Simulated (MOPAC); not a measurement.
A run for MOPAC: PM3 on H2O (SMILES O).

```
PM3 1SCF PRECISE CHARGE=0 THREADS=1
H2O

O      0.33121130 1    -0.11506841 1    -0.57489067 1
H      0.03161926 1    -0.85918360 1    -1.10668009 1
H     -0.36169966 1     0.02173450 1     0.08274896 1
```

It printed:

```
*******************************************************************************
 **                                                                           **
 **                              MOPAC v23.2.5                                **
 **                                                                           **
 *******************************************************************************
 ** MOPAC's Digital Object Identifier: https://doi.org/10.5281/zenodo.6511958 **
 **                                                                           **
 ** Please cite the open-source release paper for use of this MOPAC version:  **
 ** J. E. Moussa and J. J. P. Stewart (2026)                                  **
 ** MOPAC: An open-source semiempirical molecular orbital program             **
 ** J. Open Source Softw., 11(119), 8025, https://doi.org/10.21105/joss.08025 **
 *******************************************************************************

                              PM3 CALCULATION RESULTS

 *******************************************************************************
 *  PM3        - The PM3 Hamiltonian to be used
 *
 *
 *
 *                 CHARGE ON SYSTEM = 0
 *
 *
 *
 *  PRECISE    - TIGHTER CRITERIA TO BE USED
 *  1SCF       - DO 1 SCF AND THEN STOP
 *  THREADS=1  - MULTI-THREADING NOT USED
 *  T=         - A TIME OF 172800.0 SECONDS REQUESTED
 *  DUMP=N     - RESTART FILE WRITTEN EVERY 7200.0 SECONDS REQUESTED
 *******************************************************************************
PM3 1SCF PRECISE CHARGE=0 THREADS=1
 H2O

   ATOM   CHEMICAL          X               Y               Z
  NUMBER   SYMBOL      (ANGSTROMS)     (ANGSTROMS)     (ANGSTROMS)

     1       O          0.33121130  *  -0.11506841  *  -0.57489067  *
     2       H          0.03161926  *  -0.85918360  *  -1.10668009  *
     3       H         -0.36169966  *   0.02173450  *   0.08274896  *



          CARTESIAN COORDINATES

    NO.       ATOM           X           Y           Z

     1         O          0.3312     -0.1151     -0.5749
     2         H          0.0316     -0.8592     -1.1067
     3         H         -0.3617      0.0217      0.0827

  H: (PM3): J. J. P. STEWART, J. COMP. CHEM. 10, 209 (1989).
  O: (PM3): J. J. P. STEWART, J. COMP. CHEM. 10, 209 (1989).

           Empirical Formula: H2 O  =     3 atoms



      MOLECULAR POINT GROUP   :   C2v


      RHF CALCULATION, NO. OF DOUBLY OCCUPIED LEVELS = 4


 -------------------------------------------------------------------------------
 PM3 1SCF PRECISE CHARGE=0 THREADS=1
 H2O



     1SCF WAS SPECIFIED, SO BFGS WAS NOT USED
     SCF FIELD WAS ACHIEVED


                              PM3 CALCULATION
                                                       MOPAC v23.2.5 Linux




          FINAL HEAT OF FORMATION =        -53.17619 KCAL/MOL =    -222.48916 KJ/MOL


          COSMO AREA              =         42.46 SQUARE ANGSTROMS
          COSMO VOLUME            =         25.26 CUBIC ANGSTROMS

          IONIZATION POTENTIAL    =         12.323472 EV
          HOMO LUMO ENERGIES (EV) =        -12.323  4.006
          NO. OF FILLED LEVELS    =          4
          MOLECULAR WEIGHT        =         18.0152         POINT GROUP:  C2v

          MOLECULAR DIMENSIONS (Angstroms)

            Atom       Atom       Distance
            H     3    H     2     1.53149
            O     1    H     3     0.58517
            O     1    H     2     0.00000


          SCF CALCULATIONS        =          1





   ATOM   CHEMICAL          X               Y               Z
  NUMBER   SYMBOL      (ANGSTROMS)     (ANGSTROMS)     (ANGSTROMS)

     1       O          0.33121130  *  -0.11506841  *  -0.57489067  *
     2       H          0.03161926  *  -0.85918360  *  -1.10668009  *
     3       H         -0.36169966  *   0.02173450  *   0.08274896  *

                             CARTESIAN COORDINATES

   1    O        0.331211300    -0.115068410    -0.574890670
   2    H        0.031619260    -0.859183600    -1.106680090
   3    H       -0.361699660     0.021734500     0.082748960


           Empirical Formula: H2 O  =     3 atoms



      MOLECULAR POINT GROUP   :   C2v


                  EIGENVALUES
 -36.60480 -17.39468 -14.63437 -12.32347   4.00594   5.15430


              NET ATOMIC CHARGES AND DIPOLE CONTRIBUTIONS

  ATOM NO.   TYPE          CHARGE      No. of ELECS.   s-Pop       p-Pop
    1          O          -0.352546        6.3525     1.77348     4.57906
    2          H           0.176280        0.8237     0.82372
    3          H           0.176266        0.8237     0.82373
 DIPOLE           X         Y         Z       TOTAL
 POINT-CHG.    -0.840    -0.514     0.107     0.991
 HYBRID        -0.652    -0.401     0.081     0.770
 SUM           -1.492    -0.915     0.187     1.761


          ATOMIC ORBITAL ELECTRON POPULATIONS

     Atom    s        px        py        pz
    1  O   1.77348   1.51095   1.56627   1.50184
    2  H   0.82372
    3  H   0.82373

 **********************
 *                    *
 * JOB ENDED NORMALLY *
 *                    *
 **********************




 == MOPAC DONE ==
```

The run finished.

Cost: very roughly 0.03 core-seconds.
